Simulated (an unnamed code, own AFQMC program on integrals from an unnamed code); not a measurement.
# CH3S (doublet): AFQMC on the coupled-cluster ladder at distance C1–S2 = 5.970 Å, cc-pVDZ

Aim: compute CH3S (doublet) with auxiliary-field quantum Monte Carlo on the same integrals as coupled cluster, and set the energies side by side.

Program: unnamed code, Gaussian basis, and an in-house AFQMC program on its integrals; all values are calculated. Level of theory: cc-pVDZ, frozen cores. These are calculated values, not measurements.

To be run: PBE (unrestricted); r2SCAN (unrestricted); PBE0 (unrestricted); B3LYP (unrestricted); wB97M-V (unrestricted); B2PLYP (unrestricted); CCSD(T) on UHF; CCSDT(Q) on UHF; Phaseless AFQMC, CISD trial on UHF; CCSD(T) on ROHF; Phaseless AFQMC, CISD trial on ROHF.

2 further runs of the same task are left out: 1 for a known fault of the program, 1 that didn't finish.

## 1. What is computed

The geometry derives from a PBE0/def2-TZVP stationary point (not a proven minimum). One bond is set to the value named and the two fragments are kept rigid.

5 atoms, charge 0, spin multiplicity 2.

Atoms are counted from 1 here; the program's logs count them from 0.

Bond lengths: C1–H3 1.096 Å, C1–H4 1.091 Å, C1–H5 1.091 Å. Angles: H3–C1–H4 107.7°, H3–C1–H5 107.7°, H4–C1–H5 110.9°.

## 2. PBE (unrestricted)

Contents of in.yaml:

```yaml
crystal:
  periodic: [false, false, false]
  atoms:
    - {symbol: C, position_ang: [-0.027889, 0.000000, 0.969468]}
    - {symbol: S, position_ang: [-0.004302, 0.000000, -5.000485]}
    - {symbol: H, position_ang: [1.022901, 0.000005, 1.282439]}
    - {symbol: H, position_ang: [-0.495359, 0.898303, 1.374289]}
    - {symbol: H, position_ang: [-0.495350, -0.898308, 1.374288]}
basis:
  gaussian: {orbitals: cc-pVDZ}
magnetization: {spin_polarized: true, initial_magnetization: 1}
hamiltonian: {xc: {name: PBE}}
output: {orbitals: {seedname: orbitals}}
```

Started as:

```bash
> dft run in.yaml --threads 1 --pin off --events-out ev --progress --plain --max-ram 1382MiB
```

The log of the run:

```text
Functional definition: PBE
  name "PBE"
  cite "Perdew, Burke & Ernzerhof, Phys. Rev. Lett. 77, 3865 (1996) doi:10.1103/PhysRevLett.77.3865"
  parent pbe
  parameter kappa = 0.804
  parameter beta = 0.06672455060314922
  exchange = pbe_x(kappa = kappa, mu = beta*pi^2/3)
  correlation = pbe_c(beta = beta)
452 factors; integrals over basis functions are off by at most 1.1e-3 eV
mean field evaluation 1: about -11888.0646 eV, gradient 4.5e1 eV
mean field evaluation 2: about -11821.9916 eV, gradient 8.4e1 eV
mean field evaluation 4: about -11894.0779 eV, gradient 2.9e1 eV
mean field evaluation 8: about -11909.9222 eV, gradient 4.9e0 eV
mean field evaluation 16: about -11910.1213 eV, gradient 1.5e-2 eV
mean field evaluation 32: about -11910.1256 eV, gradient 6.8e-4 eV
mean field evaluation 64: about -11895.6129 eV, gradient 2.4e1 eV
mean field evaluation 96: about -11910.1255 eV, gradient 1.4e-2 eV
mean field evaluation 128: about -11910.1256 eV, gradient 2.9e-6 eV
mean field evaluation 160: about -11909.7071 eV, gradient 1.4e-1 eV
mean field evaluation 192: about -11907.4940 eV, gradient 1.4e1 eV
mean field -11910.12566686 eV, -437.6890452841 hartree, gradient 2.3e-6 eV, S^2 1.754651; 15 other end points of the search recorded, 0 dependent functions left out
reference -11910.12570274 eV, -437.6890466026 hartree; 13, 12 occupied and 34, 35 virtual orbitals, 452 factors
Total energy: -11910.12570274 eV, -437.6890466026 hartree
```

Wall time 28 s (1 thread of Arm Neoverse N1, shared host).

From the report: ⟨S²⟩ of the determinant 1.755 (pure doublet: 0.75). The determinant is far from a pure spin state, so its energy mixes those of several spin states (harmless only where they are near-degenerate, as at dissociation).

## 3. r2SCAN (unrestricted)

in.yaml, as its differences from that of step 2:

```diff
@@ -11,3 +11,2 @@
 magnetization: {spin_polarized: true, initial_magnetization: 1}
-hamiltonian: {xc: {name: PBE}}
-output: {orbitals: {seedname: orbitals}}
+hamiltonian: {xc: {name: r2SCAN}}
```

Same command.

The log of the run, shortened:

```text
Functional definition: r2SCAN
  name "r2SCAN"
  cite "Furness, Kaplan, Ning, Perdew & Sun, J. Phys. Chem. Lett. 11, 8208 (2020) doi:10.1021/acs.jpclett.0c02405"
  cite "Furness, Kaplan, Ning, Perdew & Sun, J. Phys. Chem. Lett. 11, 9248 (2020) doi:10.1021/acs.jpclett.0c03077"
  parent r2scan
[...]
452 factors; integrals over basis functions are off by at most 1.1e-3 eV
[...]
mean field -11915.23698181 eV, -437.8768826440 hartree, gradient 6.4e-6 eV, S^2 1.758405; 17 other end points of the search recorded, 0 dependent functions left out
reference -11915.23699229 eV, -437.8768830291 hartree; 13, 12 occupied and 34, 35 virtual orbitals, 452 factors
Total energy: -11915.23699229 eV, -437.8768830291 hartree
```

Wall time 2.2 min (1 thread of Arm Neoverse N1, shared host).

From the report: ⟨S²⟩ of the determinant 1.758 (pure doublet: 0.75). The determinant is far from a pure spin state, so its energy mixes those of several spin states (harmless only where they are near-degenerate, as at dissociation).

## 4. PBE0 (unrestricted)

in.yaml, as its differences from that of step 3:

```diff
@@ -11,2 +11,3 @@
 magnetization: {spin_polarized: true, initial_magnetization: 1}
-hamiltonian: {xc: {name: r2SCAN}}
+hamiltonian: {xc: {name: PBE0}}
+output: {orbitals: {seedname: orbitals}}
```

The command is unchanged.

The log of the run, shortened:

```text
Functional definition: PBE0
  name "PBE0"
  cite "Adamo & Barone, J. Chem. Phys. 110, 6158 (1999) doi:10.1063/1.478522"
  cite "Perdew, Burke & Ernzerhof, Phys. Rev. Lett. 77, 3865 (1996) doi:10.1103/PhysRevLett.77.3865"
  parent pbe
[...]
452 factors; integrals over basis functions are off by at most 1.1e-3 eV
[...]
mean field -11911.49827133 eV, -437.7394875677 hartree, gradient 3.3e-6 eV, S^2 1.756049; 13 other end points of the search recorded, 0 dependent functions left out
reference -11911.49829868 eV, -437.7394885731 hartree; 13, 12 occupied and 34, 35 virtual orbitals, 452 factors
Total energy: -11911.49829868 eV, -437.7394885731 hartree
```

Run time: 40 s. Hardware: 1 thread of Arm Neoverse N1, shared host.

From the report: ⟨S²⟩ of the determinant 1.756 (pure doublet: 0.75). The determinant is far from a pure spin state, so its energy mixes those of several spin states (harmless only where they are near-degenerate, as at dissociation).

## 5. B3LYP (unrestricted)

in.yaml, as its differences from that of step 4:

```diff
@@ -11,3 +11,2 @@
 magnetization: {spin_polarized: true, initial_magnetization: 1}
-hamiltonian: {xc: {name: PBE0}}
-output: {orbitals: {seedname: orbitals}}
+hamiltonian: {xc: {name: B3LYP}}
```

The command is unchanged.

The log of the run, shortened:

```text
Functional definition: B3LYP
  name "B3LYP"
  cite "Stephens, Devlin, Chabalowski & Frisch, J. Phys. Chem. 98, 11623 (1994) doi:10.1021/j100096a001"
  cite "Becke, Phys. Rev. A 38, 3098 (1988) doi:10.1103/PhysRevA.38.3098"
  cite "Lee, Yang & Parr, Phys. Rev. B 37, 785 (1988) doi:10.1103/PhysRevB.37.785"
  cite "Vosko, Wilk & Nusair, Can. J. Phys. 58, 1200 (1980) doi:10.1139/p80-159"
[...]
452 factors; integrals over basis functions are off by at most 1.1e-3 eV
[...]
mean field -11917.29834799 eV, -437.9526364539 hartree, gradient 2.2e-6 eV, S^2 1.754697; 13 other end points of the search recorded, 0 dependent functions left out
reference -11917.29860173 eV, -437.9526457786 hartree; 13, 12 occupied and 34, 35 virtual orbitals, 452 factors
Total energy: -11917.29860173 eV, -437.9526457786 hartree
```

Wall time 31 s (1 thread of Arm Neoverse N1, shared host).

From the report: ⟨S²⟩ of the determinant 1.755 (pure doublet: 0.75). The determinant is far from a pure spin state, so its energy mixes those of several spin states (harmless only where they are near-degenerate, as at dissociation).

## 6. wB97M-V (unrestricted)

in.yaml, as its differences from that of step 5:

```diff
@@ -11,2 +11,3 @@
 magnetization: {spin_polarized: true, initial_magnetization: 1}
-hamiltonian: {xc: {name: B3LYP}}
+hamiltonian: {xc: {name: wB97M-V}}
+output: {orbitals: {seedname: orbitals}}
```

The command is unchanged.

The log of the run, shortened:

```text
Functional definition: wB97M-V
  name "wB97M-V"
  cite "Mardirossian & Head-Gordon, J. Chem. Phys. 144, 214110 (2016) doi:10.1063/1.4952647"
  cite "Becke, J. Chem. Phys. 107, 8554 (1997) doi:10.1063/1.475007"
  cite "Vydrov & Van Voorhis, J. Chem. Phys. 133, 244103 (2010) doi:10.1063/1.3521275"
  # Of w^i u^j: cxij and so on, Table III.
[...]
  gx(w, u) = 1 - cx + cx01*u + cx10*w
  gss(w, u) = css00 + css04*u^4 + css10*w + css20*w^2 + css43*w^4*u^3
  gos(w, u) = cos00 + cos10*w + (cos20 + cos21*u)*w^2 + (cos60 + cos61*u)*w^6
[...]
      + integral(e_c_pw_mod_opposite_spin*gos(b97_w_opposite, b97_u_opposite)) + vv10(b, c)
452 factors; integrals over basis functions are off by at most 1.1e-3 eV
150 factors; integrals over basis functions are off by at most 8.4e-6 eV
[...]
mean field -11915.07460290 eV, -437.8709153289 hartree, gradient 4.7e-6 eV, S^2 1.754279; 13 other end points of the search recorded, 0 dependent functions left out
reference -11915.07464197 eV, -437.8709167647 hartree; 13, 12 occupied and 34, 35 virtual orbitals, 452 factors
Total energy: -11915.07464197 eV, -437.8709167647 hartree
```

Run time: 2.9 min. Hardware: 1 thread of Arm Neoverse N1, shared host.

From the report: ⟨S²⟩ of the determinant 1.754 (pure doublet: 0.75). The determinant is far from a pure spin state, so its energy mixes those of several spin states (harmless only where they are near-degenerate, as at dissociation).

## 7. B2PLYP (unrestricted)

in.yaml, as its differences from that of step 6:

```diff
@@ -11,3 +11,3 @@
 magnetization: {spin_polarized: true, initial_magnetization: 1}
-hamiltonian: {xc: {name: wB97M-V}}
-output: {orbitals: {seedname: orbitals}}
+hamiltonian: {xc: {name: B2PLYP}}
+correlation: {electrons: outside_noble_gas}
```

Launched as before.

The log of the run, shortened:

```text
Functional definition: B2PLYP
  name "B2PLYP"
  cite "Grimme, J. Chem. Phys. 124, 034108 (2006) doi:10.1063/1.2148954"
  cite "Becke, Phys. Rev. A 38, 3098 (1988) doi:10.1103/PhysRevA.38.3098"
  cite "Lee, Yang & Parr, Phys. Rev. B 37, 785 (1988) doi:10.1103/PhysRevB.37.785"
[...]
452 factors; integrals over basis functions are off by at most 1.1e-3 eV
[...]
mean field -11909.80367793 eV, -437.6772124089 hartree, gradient 1.7e-10 eV, S^2 1.757393; 13 other end points of the search recorded, 0 dependent functions left out
6 core orbitals not correlated: weight in the atoms' cores, before any rotation towards them, 1.000 or more for the frozen orbitals, at most 0.000 for the correlated occupied ones
reference -11909.80384053 eV, -437.6772183845 hartree; 7, 6 occupied and 34, 35 virtual orbitals, 452 factors
second order -7.00497828 eV of doubles, -0.00000000 eV of singles
Total energy: -11911.69518467 eV, -437.7467239995 hartree
```

It took 68 s on 1 thread of Arm Neoverse N1, shared host.

From the report: ⟨S²⟩ of the determinant 1.757 (pure doublet: 0.75). The determinant is far from a pure spin state, so its energy mixes those of several spin states (harmless only where they are near-degenerate, as at dissociation).

## 8. CCSD(T) on UHF

in.yaml, as its differences from that of step 7:

```diff
@@ -11,3 +11,2 @@
 magnetization: {spin_polarized: true, initial_magnetization: 1}
-hamiltonian: {xc: {name: B2PLYP}}
-correlation: {electrons: outside_noble_gas}
+correlation: {method: ccsd_t, electrons: outside_noble_gas, hamiltonian_folder: ham}
```

The command is unchanged.

The log of the run, shortened:

```text
Functional definition: HF
  name "HF"
  cite "Fock, Z. Phys. 61, 126 (1930) doi:10.1007/BF01340294"
  parent pbe
[...]
452 factors; integrals over basis functions are off by at most 1.1e-3 eV
[...]
mean field -11892.72170665 eV, -437.0494615431 hartree, gradient 1.9e-10 eV, S^2 1.764493; 28 other end points of the search recorded, 0 dependent functions left out
determinant -11892.72170665 eV, -437.0494615431 hartree, with singles and doubles -11899.58677477 eV, -437.3017481433 hartree
determinant -11892.72167768 eV, -437.0494604783 hartree, with singles and doubles -11899.58674913 eV, -437.3017472009 hartree
determinant -11892.71731132 eV, -437.0493000178 hartree, with singles and doubles -11899.58253492 eV, -437.3015923317 hartree
determinant -11892.19449544 eV, -437.0300868883 hartree, with singles and doubles -11899.09565362 eV, -437.2836997739 hartree
[...]
determinant -11892.19447718 eV, -437.0300862173 hartree, with singles and doubles -11899.10667996 eV, -437.2841049845 hartree
determinant -11892.19446450 eV, -437.0300857514 hartree, with singles and doubles -11899.10667214 eV, -437.2841046970 hartree
determinant -11892.19444905 eV, -437.0300851836 hartree, with singles and doubles -11899.10665510 eV, -437.2841040707 hartree
determinant -11892.19023086 eV, -437.0299301682 hartree, with singles and doubles -11899.10249467 eV, -437.2839511777 hartree
6 core orbitals not correlated: weight in the atoms' cores, before any rotation towards them, 1.000 or more for the frozen orbitals, at most 0.000 for the correlated occupied ones
reference -11892.72170665 eV, -437.0494615431 hartree; 7, 6 occupied and 34, 35 virtual orbitals, 452 factors
second order -5.73555987 eV of doubles, -0.00000000 eV of singles
cycle   1  -6.86517160 eV  change   -3.8e-6 eV  update   1.2e-6
perturbative correction -0.10472636 eV, -0.0038486226 hartree
Total energy: -11899.69160460 eV, -437.3056005685 hartree
```

Run time: 44 s. Hardware: 1 thread of Arm Neoverse N1, shared host.

From the report: ⟨S²⟩ of the determinant 1.764 (pure doublet: 0.75); correlation -6.9699 eV; T1 0.007; largest double amplitude 0.05. The determinant is far from a pure spin state, so its energy mixes those of several spin states (harmless only where they are near-degenerate, as at dissociation).

This run also writes the integrals to the folder ham.

[end of part 1 of 2]
